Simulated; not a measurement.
# Bi: computed property card

Bi:
```
Bi
1.0
    2.24676     1.29717     3.83313
   -2.24676     1.29717     3.83313
    0.00000    -2.59433     3.83313
Bi
2
Direct
  0.23717   0.23717   0.23717
  0.76283   0.76283   0.76283
```

Space group R-3m (No. 166), A7 (α-As type); conventional cell a = b = 4.4935 Å, c = 11.4994 Å, α = β = 90.00°, γ = 120.00°.

Method: DFT-LDA with PAW potentials. Structure relaxed to zero pressure with the same functional. Other levels are named where they apply.

**Cell and energy**

```yaml
volume_per_atom: 33.51 Å³
density: 10.35 g/cm³
```

**Electronic structure**

```yaml
electronic_character: no gap, with almost no states at the Fermi level (zero-gap or semimetallic)
Density of states at the Fermi level: 0.02 states/eV per atom (mean over ±0.08 eV)
```

Measured values beside these (the calculation is for a static lattice, so differences also hold thermal and zero-point effects unless the basis says static lattice):

| quantity | measured | LDA | basis and source |
|---|---|---|---|
| V (Å³/atom) | 35.13 | 33.51 | static lattice; 0 K; as given in K. Lejaeghere, V. Van Speybroeck, G. Van Oost et al., Critical reviews in solid state and materials sciences (2013), arXiv:1204.2733 |

Symmetry was held in the LDA relaxation. Axis ratios of metals converge slowly with the k-mesh, so a and c are less sure than the volume. Scalar-relativistic: spin–orbit coupling is off unless named, which matters more the heavier the elements.

Potentials: the earlier of the program's two PAW sets. The files were generated under PBE; for other functionals the program regenerates the frozen cores, and for LDA and PBEsol the local potential too.
